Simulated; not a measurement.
**Property card for HfNi2**

These are results of DFT PBEsol, scalar-relativistic, plane waves, PAW, not measurements.

Settings: cutoff 420 eV, Γ-centred mesh 10×10×10 on the computed 6-atom cell, Gaussian smearing of 0.10 eV; no spin polarisation.

The structure is relaxed at this level of theory with its symmetry kept. Whether it is the stable form of this composition wasn't checked.

```
Hf Ni
1.0
     0.00000    3.41687    3.41687
     3.41687    0.00000    3.41687
     3.41687    3.41687    0.00000
Hf Ni
2 4
Direct
  0.50000 0.50000 0.50000
  0.75000 0.75000 0.75000
  0.12500 0.12500 0.12500
  0.62500 0.12500 0.12500
  0.12500 0.12500 0.62500
  0.12500 0.62500 0.12500
```

| Item | Value |
| --- | --- |
| Space group | Fd-3m (No. 227) |
| Volume per atom | 13.30 Å³ |
| Formation energy from the elements' standard states (uncorrected) | -0.503 eV/atom |
| Kohn–Sham band gap | none (metal) |
| Density of states at the Fermi level | 3.80 states/eV per cell |
| Löwdin character within 0.5 eV of the Fermi level | Hf 5d 45 %, Ni 3d 43 %, unprojected 5 % |
| Bulk modulus | 197 GPa |
| Its pressure derivative | 4.4 |
| Bader charges (e) | Hf (2 in the cell) 1.29, Ni (4 in the cell) -0.65 |

Spin-orbit coupling is left out, which matters for the bands of heavy elements.

A ferromagnetic start lost its moments in a first run, so spin was left out; other magnetic orders weren't tried.

Cost: 8 of the runs behind this needed 17 s to 1.7 min of wall time each (median 20 s), on one thread of Arm Neoverse V1 (where recorded). Among them: PBEsol single point (5 runs), 19 s to 1.7 min each; PBEsol cell relaxation, 1.7 min. This isn't a like-for-like benchmark. Some hosts were shared with other jobs. The program was a development build.
